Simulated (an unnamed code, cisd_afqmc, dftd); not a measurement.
Species: CH2, charge 0, triplet. CH2 (SMILES [CH2], triplet).
B3LYP-D3(BJ)/def2-TZVP minimum from the unnamed code:
```xyz
3

C      0.0094     0.0032     0.1026
H     -0.0192     0.9863    -0.3393
H     -0.0373    -1.0052    -0.2764
```
Charge 0, spin multiplicity 3.

Wanted: enthalpy of formation at 298 K (by atomisation, with harmonic B3LYP-D3(BJ) thermal terms and the atoms' measured values of the G2/97 table; no spin-orbit terms), in kJ/mol. UHF or UKS for unpaired electrons; spin-orbit terms are left out. Cores are frozen in correlated methods. Rows without X2C or -DK are non-relativistic. AFQMC/CISD: phaseless, guided by CISD from CCSD amplitudes; bars are statistical, one sigma. Outlying blocks are dropped, and bars are widened where a walk drifts. Over all cases where full CI ran beside it in this data, AFQMC minus full CI had a median of +0.1 mEh and passed +0.4 mEh in a tenth of the cases. CBS(X,Y): correlation extrapolated as X^-3, Hartree-Fock from the larger set (Q,5: extrapolated as (X+1)exp(-9√X)). A bracket is a step between two methods taken in the basis named. Functionals run without relativity, which enters their misses. 'core' is core correlation in cc-pwCVTZ, 'X2C' scalar relativity in cc-pVTZ-DK, both at CCSD(T). Full CI freezes restricted core orbitals, also for open shells; the composite that ends in it estimates full CI at the basis-set limit. For partners of very few electrons the exact lower level stands in for a higher one.

Measured: 93.7 kcal/mol, 392.0 kJ/mol (G2/97 table in ASE (Curtiss et al.)); atomic spin-orbit terms, which the calculations lack, would raise the computed values.

```csv
level,program,enthalpy of formation at 298 K (kJ/mol),error against that value
HF/cc-pV5Z,unnamed code,540.3,148.3
PBE/def2-TZVPD,unnamed code,375.9,-16.1
r2SCAN-D4/def2-TZVPD,unnamed code + dftd4,367.5,-24.5
CAM-B3LYP-D4/def2-TZVPD,unnamed code + dftd4,384.5,-7.5
MP2/cc-pV5Z,unnamed code,396.8,4.8
CCSD/cc-pVDZ,unnamed code,449.5,57.5
"CCSD(T)/CBS(cc-pVQZ,cc-pV5Z)",unnamed code,394.2,2.2
CCSDT(Q)/cc-pVDZ,unnamed code,447.1,55.1
CCSDT(Q)/cc-pVQZ,unnamed code,398.8,6.8
AFQMC/CISD/cc-pVTZ,cisd_afqmc,406.6 ± 0.4,14.6
FCI/cc-pVDZ,unnamed code,447.1,55.1
"CCSD(T)/CBS(cc-pVQZ,cc-pV5Z) + [AFQMC/CISD - CCSD(T)]/cc-pVTZ + core + X2C",unnamed code + cisd_afqmc,390.3 ± 0.4,-1.7
"CCSD(T)/CBS(cc-pVQZ,cc-pV5Z) + [CCSDT(Q) - CCSD(T)]/cc-pVQZ + [CCSDTQ - CCSDT(Q)]/cc-pVDZ + core + X2C",unnamed code,391.5,-0.5
"CCSD(T)/CBS(cc-pVQZ,cc-pV5Z) + [CCSDT(Q) - CCSD(T)]/cc-pVQZ + [FCI - CCSDT(Q)]/cc-pVDZ + core + X2C",unnamed code,391.5,-0.5
```
